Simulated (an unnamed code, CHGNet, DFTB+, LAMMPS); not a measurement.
**α-quartz (SiO2), c axis length**

Reference value: 5.405 Å (measured, 298 K, no zero-point or thermal correction; as tabulated in Sutter and Yavaş (2016), arXiv:1612.07049).

What do Vashishta SiO.1994.vashishta, DFTB Si–O set cp2k-nonscc-sid, CHGNet-r²SCAN, LDA, PBE, PBEsol, rVV10, r²SCAN, r²SCAN-D4, r²SCAN+rVV10, HSE06, Hartree–Fock give, and how far is each from the reference?


```csv
level (code),value (Å),difference (%)
Vashishta SiO.1994.vashishta (LAMMPS),5.365,-0.74
DFTB Si–O set cp2k-nonscc-sid (DFTB+),5.327,-1.44
CHGNet-r²SCAN,5.408,+0.06
LDA (unnamed code),5.365,-0.74
PBE (unnamed code),5.510,+1.94
PBEsol (unnamed code),5.441,+0.67
rVV10 (unnamed code),5.432,+0.50
r²SCAN (unnamed code),5.416,+0.20
r²SCAN-D4 (unnamed code),5.389,-0.30
r²SCAN+rVV10 (unnamed code),5.377,-0.52
HSE06 (unnamed code),5.464,+1.09
Hartree–Fock (unnamed code),5.488,+1.54
```

The reference is not for a static lattice or low temperature, so close values are not ranked against it. Off by more than 1.75 %, or 2.45 % on the side where a correction would as a rule narrow the miss (bounds picked here): PBE (+1.94 %).

The measured value isn't corrected to a static lattice, so vibrations enter the comparison.  DFTB Si–O set cp2k-nonscc-sid: this tight-binding set is not self-consistent in the charges. Cutoffs and k meshes differ between the levels. The unnamed code's density-functional and Hartree–Fock values are scalar-relativistic unless marked +SOC, with PAW data made under PBE.

Empirical potentials (Vashishta SiO.1994.vashishta) are fitted to chosen data: where that held the value shown, agreement is built in, and what lay outside the fit can be far off. Machine-learned potentials (CHGNet-r²SCAN) are trained on DFT data: a solid inside that data is no test of them.

Differences are worked out from the printed values.

The unnamed code is a first-principles code.
